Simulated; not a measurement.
# SnCl2: competing structures

These are results of an electronic-structure code, DFT PBE, scalar-relativistic, plane waves, PAW, not measurements. All cells share a 420 eV cutoff and Γ-centred k meshes spaced at most 0.3 Å⁻¹ (0.19 for metals, 2π included).

All energies are static (0 K, no zero-point motion). Only the structures computed here compete, so a lower one can exist. For metals, differences of a few meV/atom aren't resolved. Weakly bound directions are ill-defined at this level, which has no dispersion term (SnCl2 Pnma, SnCl2 R-3m, SnCl2 Pmmn, SnCl2 I4/mmm). No run is spin-polarised.

| # | started from | space group | atoms | V (Å³/atom) | ΔE (meV/atom) | gap on mesh (eV) |
| --- | --- | --- | --- | --- | --- | --- |
| 1 | database cell | Pnma (No. 62) | 12 | 30.7 | 0 | 3.13 |
| 2 | cadmium chloride type | R-3m (No. 166) | 3 | 34.7 | 26 | 2.34 |
| 3 | sites of a reported B2Ru cell, changed | Pmmn (No. 59) | 6 | 31.1 | 30 | 2.99 |
| 4 | a random cell | I4/mmm (No. 139) | 6 | 34.6 | 157 | 2.30 |
| 5 | cubic Laves (C15) type | Fd-3m (No. 227) | 6 | 25.5 | 1185 | 0.00 |

The lowest structure: Space group Pnma (No. 62), orthorhombic, a = 8.137 Å, b = 4.304 Å, c = 10.508 Å. Its energy against the elements is -1.047 eV/atom. The zero of energy is the lowest elemental structures computed at the same level (Cl₂ as a molecule); no fitted shifts are applied.

```xyz
12
Lattice="8.1367 0.0000 0.0000 0.0000 4.3038 0.0000 0.0000 0.0000 10.5076" Properties=species:S:1:pos:R:3 pbc="T T T"
Sn    6.2838    3.2278    5.7165
Sn    1.8529    1.0759    4.7911
Sn    5.9213    1.0759    0.4627
Sn    2.2154    3.2278   10.0449
Cl    4.1280    1.0759    9.0629
Cl    1.1805    1.0759    0.9329
Cl    0.0597    1.0759    6.6985
Cl    4.0087    3.2278    1.4447
Cl    6.9563    3.2278    9.5748
Cl    2.8879    3.2278    6.1867
Cl    5.2488    1.0759    4.3210
Cl    8.0770    3.2278    3.8091
```

The second: Space group R-3m (No. 166), trigonal, a = 4.307 Å, c = 19.419 Å. Sn is coordinated by 6 Cl at 2.89 Å; Cl is coordinated by 3 Sn at 2.89 Å.

Run times: 10 of the runs behind this (inputs of 2 to 24 atoms) took 5.9 to 86 s of wall time each (median 22 s), on 1 to 4 threads of various AMD EPYC, Arm Neoverse and Intel Xeon processors (where recorded). Among them: PBE relaxation (2 atoms), 20 s on one thread; PBE cell relaxation (7 runs, 2 to 24 atoms), 8.3 to 86 s each on 1 to 4 threads. Launch command of the longest: `dft run input.yaml --threads 4 --pin off --max-ram 10240MiB --backend cpu --events-out ev --progress --plain --runs-dir out`. This isn't a like-for-like benchmark. Some hosts were shared, so the times are rough. The program was a development build.
